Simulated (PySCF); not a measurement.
**UM06-L/def2-TZVPPD run of CH (SMILES [CH])**

Aim: the vertical doublet–quartet gap of CH at UM06-L/def2-TZVPPD, from 2 runs. Input form: a Python script.

The results are computed with PySCF 2.14.0.

9 further runs of the same task are left out: 1 that didn't finish, 8 set aside as unsound or not needed.

**Experimental background.**

**Q: What was measured, and how?**

A: Both sources treat gas-phase CH. One fits rovibronic lines from laboratory and stellar spectra together [1]. The other records the C²Σ⁺–X²Π bands by pulsed cavity ring-down spectroscopy in a supersonic acetylene/argon slit-jet plasma, and fits them jointly with earlier lines [2]. Uncertainties on the fitted constants are one standard deviation. Values are for ¹²CH unless ¹³CH is named.

**Q: How long is the bond?**

A: In the X²Π ground state the equilibrium length is 1.1198 Å [1]. It is 1.1037 Å in A²Δ and 1.1637 Å in B²Σ⁻ [1]; the last appears to rest on two fitted levels, v = 0 and 1.

For C²Σ⁺ the sources disagree: 1.12777 Å [1] against 1.115798 ± 0.000017 Å [2]. The second is consistent with the equilibrium rotational constant of 14.5634 ± 0.0004 cm⁻¹ [2]. The first is the length that follows from the v = 0 constant, so it appears to be an r₀ value listed as r_e, and the shorter length is the one to compare with a computed minimum.

**Q: What are the rotational constants of the individual levels?**

A: For v = 0 they are 14.19225 ± 0.00006 cm⁻¹ in X²Π, 14.57906 ± 0.00006 cm⁻¹ in A²Δ and 12.6403 ± 0.0002 cm⁻¹ in B²Σ⁻ [1]. Ground-state ¹³CH has 14.1084 ± 0.0001 cm⁻¹ [1].

For C²Σ⁺, v = 0, the two fits give 14.25572 ± 0.00009 cm⁻¹ [1] and 14.25556 ± 0.00004 cm⁻¹ [2], the latter from a larger set of lines. The constant falls to 13.5144 ± 0.0003 cm⁻¹ in v = 1 and 12.6058 ± 0.0004 cm⁻¹ in v = 2 [2].

**Q: What are the vibrational frequencies?**

A: The ground-state fundamental lies at 2732.979 ± 0.001 cm⁻¹, and at 2725.167 ± 0.002 cm⁻¹ in ¹³CH [1]. The harmonic frequency of the ground state is 2860.92 cm⁻¹ [1]. Anharmonicity thus lowers the fundamental by 128 cm⁻¹, and a harmonic calculation is to be set against the higher figure.

The harmonic frequency is 2923.38 cm⁻¹ in A²Δ [1]. In C²Σ⁺ it is 2853.17 cm⁻¹ [1] or 2853.42 ± 0.03 cm⁻¹ [2].

**Q: What are the electronic and dissociation energies?**

A: Measured between potential minima, A²Δ lies 23148.74 cm⁻¹ above the ground state [1]. C²Σ⁺ lies 31809.64 cm⁻¹ [1] or 31809.54 ± 0.01 cm⁻¹ [2] above it. The C–X origin between the v = 0 levels is at 31791.6484 ± 0.0006 cm⁻¹ [2].

The spin-orbit constant for v = 0 is 28.143 ± 0.008 cm⁻¹ in ground-state ¹³CH and −1.102 ± 0.001 cm⁻¹ in A²Δ of ¹²CH [1].

The ground-state well depth D_e is 29374 ± 10 cm⁻¹, quoted from earlier work [1]. The dissociation energy from the lowest level, D₀, is given as 27960 ± 10 cm⁻¹ [1]. The two differ by the zero-point energy and do not appear to be independent determinations.

Sources

[1] "CH in stellar atmospheres: an extensive linelist" (2014, arXiv:1410.4005)
[2] "Cavity Ring-down UV spectroscopy of the C$^2\Sigma^+$-X$^2\Pi$ electronic transition of CH" (2019, arXiv:1905.00251)

The runs below aren't set against these values.

### 1 The molecule

The species is CH (2 atoms), meant as a doublet with charge 0. SMILES: `[CH]`. Geometry: relaxed at GFN2-xTB.

Bond lengths: C1–H2 1.114 Å.

### 2 The energy at UM06-L/def2-TZVPPD

run.py reads:

```python
# CH
from pyscf import gto, dft

mol = gto.Mole()
mol.atom = 'C 0.000000 0.000000 0.000000; H 0.000000 0.000000 1.114340'
mol.basis = 'def2-tzvppd'
mol.charge = 0
mol.max_memory = 1860
mol.spin = 1
mol.verbose = 3
mol.build()

mf = dft.UKS(mol, xc='m06-l')
mf.conv_tol = 1e-10
mf.grids.level = 5
mf.kernel()
if not mf.converged:
    mf = mf.newton().run(mf.mo_coeff, mf.mo_occ)

etot = mf.e_tot
print('Final energy', etot)
```

Launch:

```console
$ OMP_NUM_THREADS=1 python run.py
```

Log:

```text
converged SCF energy = -38.4823090525245  <S^2> = 0.75486462  2S+1 = 2.0048587
Final energy -38.48230905252453
```

Run time: 13 s. Hardware: 1 thread of Arm Neoverse V1, shared host; peak memory 0.3 GiB.

### 3 The quartet, same level

run.py reads:

```python
from pyscf import gto, dft

system = gto.M(
    atom='''
C      0.000000     0.000000     0.000000
H      0.000000     0.000000     1.114340
''',
    charge=0,
    spin=3,
    basis='def2-tzvppd',
    verbose=3,
    max_memory=1860,
)

ks = dft.UKS(system)
ks.xc = 'm06-l'
ks.grids.level = 5
ks.conv_tol = 1e-10
ks.kernel()
if not ks.converged:
    ks = ks.newton().run(ks.mo_coeff, ks.mo_occ)

e_tot = ks.e_tot
print('Final energy', e_tot)
```

Launch:

```console
$ OMP_NUM_THREADS=1 python run.py
```

Log:

```text
WARN: HOMO -0.165705805491211 >= LUMO -0.292774910588825

converged SCF energy = -38.4663369072519  <S^2> = 3.7566059  2S+1 = 4.0033016
Final energy -38.466336907251886
```

It took 7.8 s on 1 thread of Arm Neoverse V1, shared host; peak memory 0.3 GiB.

### 4 Outcome

Level: UM06-L/def2-TZVPPD.

| quantity | value |
| --- | --- |
| doublet: total energy | -38.48231 Eh |
| doublet: dipole moment | 1.47 D |
| doublet: HOMO energy (highest over α and β) | -6.00 eV |
| doublet: LUMO energy (lowest over α and β) | -4.50 eV |
| doublet: ⟨S²⟩ | 0.755 |
| quartet: total energy | -38.46634 Eh |
| quartet: dipole moment | 0.68 D |
| quartet: HOMO energy (highest over α and β) | -6.14 eV |
| quartet: LUMO energy (lowest over α and β) | -5.02 eV |
| quartet: ⟨S²⟩ | 3.757 |
| vertical energy of the quartet above the doublet | 0.435 eV |

In words: At this shape the quartet lies 0.43 eV (41.9 kJ/mol) above the doublet.
